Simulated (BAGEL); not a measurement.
# C3H4O (cyclopropanone) at HF/6-31G(d) (density fitting with cc-pvqz-jkfit, spherical functions)

What is the vertical ionisation energy of C3H4O (cyclopropanone) at HF/6-31G* (density fitting with cc-pvqz-jkfit, spherical functions)? 

The results are computed with BAGEL 1.2.2.

2 further runs of the same task are left out: 2 set aside as unsound or not needed.

**What was measured.**

From NIST CCCBDB, for the gas: dipole moment 2.67 D.

The results are compared with them further down.

## (1) The structure to begin with

C3H4O: 8 atoms, total charge 0, spin state singlet. SMILES: `O=C1CC1`. The coordinates come from a PBE0-D4/def2-TZVP relaxation.

Bond lengths: O1–C2 1.191 Å, C2–C3 1.461 Å, C2–C4 1.461 Å, C3–C4 1.559 Å, C3–H5 1.085 Å, C3–H6 1.085 Å, C4–H7 1.085 Å, C4–H8 1.085 Å. Some angles: O1–C2–C3 147.8°, O1–C2–C4 147.8°, C3–C2–C4 64.5°, C2–C3–C4 57.8°, C2–C4–C3 57.8°, C2–C3–H5 118.8°, C2–C3–H6 118.8°, C4–C3–H5 117.6°, C4–C3–H6 117.6°, C2–C4–H7 118.8°.

## (2) The energy at HF/6-31G(d) (density fitting with cc-pvqz-jkfit, spherical functions)

input.json reads:

```json
{ "bagel" : [

{
  "title" : "molecule",
  "basis" : "6-31gs.json",
  "df_basis" : "cc-pvqz-jkfit",
  "angstrom" : true,
  "geometry" : [
    { "atom" : "O", "xyz" : [      -1.866360,       0.508710,       0.864370 ] },
    { "atom" : "C", "xyz" : [      -0.817550,       0.222830,       0.378650 ] },
    { "atom" : "C", "xyz" : [       0.531030,       0.648400,       0.010540 ] },
    { "atom" : "C", "xyz" : [       0.011210,      -0.796200,      -0.261680 ] },
    { "atom" : "H", "xyz" : [       0.656030,       1.307070,      -0.842670 ] },
    { "atom" : "H", "xyz" : [       1.269970,       0.777560,       0.794590 ] },
    { "atom" : "H", "xyz" : [      -0.199200,      -1.069440,      -1.290510 ] },
    { "atom" : "H", "xyz" : [       0.414850,      -1.598930,       0.346710 ] }
  ]
},

{
  "title" : "hf"
},

{
  "title" : "print",
  "file" : "orbitals.molden",
  "orbitals" : true
}

]}
```

The basis set 6-31G* is read from a file made from the Basis Set Exchange's data (not shown).

The run is started by

```console
$ BAGEL_NUM_THREADS=1 BAGEL input.json > input.out
```

Standard output:

```text
* using 1 threads per process

  ===============================================================
  ===============================================================

  *** Geometry ***

  { "atom" : "O", "xyz" : [     -3.526909,      0.961323,      1.633423 ] },
  { "atom" : "C", "xyz" : [     -1.544946,      0.421088,      0.715545 ] },
  { "atom" : "C", "xyz" : [      1.003501,      1.225298,      0.019918 ] },
  { "atom" : "C", "xyz" : [      0.021184,     -1.504600,     -0.494504 ] },
  { "atom" : "H", "xyz" : [      1.239717,      2.470004,     -1.592416 ] },
  { "atom" : "H", "xyz" : [      2.399895,      1.469375,      1.501557 ] },
  { "atom" : "H", "xyz" : [     -0.376433,     -2.020949,     -2.438710 ] },
  { "atom" : "H", "xyz" : [      0.783953,     -3.021540,      0.655187 ] },

  Number of auxiliary basis functions:      628

  Since a DF basis is specified, we compute 2- and 3-index integrals:
    o Being stored without compression. Storage requirement is 0.021 GB

  Number of basis functions:       64
  Number of electrons      :       30

    * METHOD: MOLECULE                             0.31

  *** RHF ***

  === Nuclear Repulsion ===
   109.3227153281

      * DIIS with orbital gradients will be used.

  === RHF iteration (6-31gs.json) ===
      0       -190.54374140          0.02316887           0.05
      1       -190.64950919          0.01700022           0.05
      2       -190.72135101          0.00294208           0.05
      3       -190.72443949          0.00103459           0.05
      4       -190.72486007          0.00029592           0.05
      5       -190.72495134          0.00008975           0.05
      6       -190.72495885          0.00002238           0.05
      7       -190.72495918          0.00000795           0.05
      8       -190.72495920          0.00000129           0.05
      9       -190.72495921          0.00000053           0.05
     10       -190.72495921          0.00000023           0.04
     11       -190.72495921          0.00000006           0.05
     12       -190.72495921          0.00000002           0.05
     13       -190.72495921          0.00000001           0.05
     14       -190.72495921          0.00000000           0.05
    * SCF iteration converged.

    * Permanent dipole moment:
           (   -1.117312,     0.304550,     0.517454) a.u.

    * METHOD: HF                                   0.82

    * METHOD: PRINT                                0.01

  ===============================================================
```

Run time: 1.3 s. Hardware: 1 thread of Arm Neoverse V2, shared host; peak memory 0.097 GiB.

## (3) The doublet cation

input.json reads:

```json
{ "bagel" : [

{
  "title" : "molecule",
  "basis" : "6-31gs.json",
  "df_basis" : "cc-pvqz-jkfit",
  "angstrom" : true,
  "geometry" : [
    { "atom" : "O", "xyz" : [   -1.866360,    0.508710,    0.864370 ] },
    { "atom" : "C", "xyz" : [   -0.817550,    0.222830,    0.378650 ] },
    { "atom" : "C", "xyz" : [    0.531030,    0.648400,    0.010540 ] },
    { "atom" : "C", "xyz" : [    0.011210,   -0.796200,   -0.261680 ] },
    { "atom" : "H", "xyz" : [    0.656030,    1.307070,   -0.842670 ] },
    { "atom" : "H", "xyz" : [    1.269970,    0.777560,    0.794590 ] },
    { "atom" : "H", "xyz" : [   -0.199200,   -1.069440,   -1.290510 ] },
    { "atom" : "H", "xyz" : [    0.414850,   -1.598930,    0.346710 ] }
  ]
},
{
  "title" : "uhf",
  "charge" : 1,
  "nopen" : 1
},
{
  "title" : "print",
  "file" : "orbitals.molden",
  "orbitals" : true
}

]}
```

The basis set 6-31G* is read from a file made from the Basis Set Exchange's data (not shown).

The run is started by

```console
$ BAGEL_NUM_THREADS=1 BAGEL input.json > input.out
```

Standard output:

```text
* using 1 threads per process

  ===============================================================
  ===============================================================

  *** Geometry ***

  { "atom" : "O", "xyz" : [     -3.526909,      0.961323,      1.633423 ] },
  { "atom" : "C", "xyz" : [     -1.544946,      0.421088,      0.715545 ] },
  { "atom" : "C", "xyz" : [      1.003501,      1.225298,      0.019918 ] },
  { "atom" : "C", "xyz" : [      0.021184,     -1.504600,     -0.494504 ] },
  { "atom" : "H", "xyz" : [      1.239717,      2.470004,     -1.592416 ] },
  { "atom" : "H", "xyz" : [      2.399895,      1.469375,      1.501557 ] },
  { "atom" : "H", "xyz" : [     -0.376433,     -2.020949,     -2.438710 ] },
  { "atom" : "H", "xyz" : [      0.783953,     -3.021540,      0.655187 ] },

  Number of auxiliary basis functions:      628

  Since a DF basis is specified, we compute 2- and 3-index integrals:
    o Being stored without compression. Storage requirement is 0.021 GB

  Number of basis functions:       64
  Number of electrons      :       30

    * METHOD: MOLECULE                             0.31

  *** Open-shell HF ***

  === Nuclear Repulsion ===
   109.3227153281

      * DIIS with orbital gradients will be used.

  === UHF iteration (6-31gs.json) ===
      0       -190.19578042          0.04878428           0.09
      1       -190.25097491          0.04921876           0.09
      2       -190.27119646          0.04431273           0.09
      3       -190.40011048          0.00333161           0.09
      4       -190.40564095          0.00258654           0.10
      5       -190.40937770          0.00224539           0.09
      6       -190.41508567          0.00096088           0.09
      7       -190.41595165          0.00030552           0.09
      8       -190.41595564          0.00028425           0.09
      9       -190.41599513          0.00006119           0.09
     10       -190.41599896          0.00000876           0.09
     11       -190.41600047          0.00000661           0.09
     12       -190.41600176          0.00000457           0.09
     13       -190.41600237          0.00000231           0.09
     14       -190.41600253          0.00000123           0.10
     15       -190.41600259          0.00000098           0.09
     16       -190.41600262          0.00000059           0.10
     17       -190.41600263          0.00000027           0.09
     18       -190.41600263          0.00000008           0.09
     19       -190.41600263          0.00000004           0.10
     20       -190.41600263          0.00000001           0.09
    * SCF iteration converged.

    * S^2 (UHF) is 0.7921

    * Permanent dipole moment:
           (   -0.707639,     0.192882,     0.327716) a.u.

    * METHOD: UHF                                  2.07

    * METHOD: PRINT                                0.01

  ===============================================================
```

It took 2.5 s on 1 thread of Arm Neoverse V2, shared host; peak memory 0.097 GiB.

## (4) Outcome

Level: HF/6-31G* (density fitting with cc-pvqz-jkfit, spherical functions).

```
                                          quantity          value
                       singlet C3H4O: total energy  -190.72496 Eh
                      singlet C3H4O: dipole moment         3.22 D
                        singlet C3H4O: HOMO energy      -10.45 eV
                        singlet C3H4O: LUMO energy        3.76 eV
                      singlet C3H4O: HOMO–LUMO gap       14.21 eV
                      doublet cation: total energy  -190.41600 Eh
                              doublet cation: ⟨S²⟩          0.792
vertical ionisation energy (to the doublet cation)       8.407 eV
```

What this shows: The vertical ionisation energy comes to 8.41 eV (194 kcal/mol). The negative HOMO energy of the first species, 10.45 eV, lies 2.04 eV above that difference. At HF/6-31G*: Experiment gives 2.67 D for the dipole moment (NIST CCCBDB), so the computed value is 0.55 D (21 %) too high.
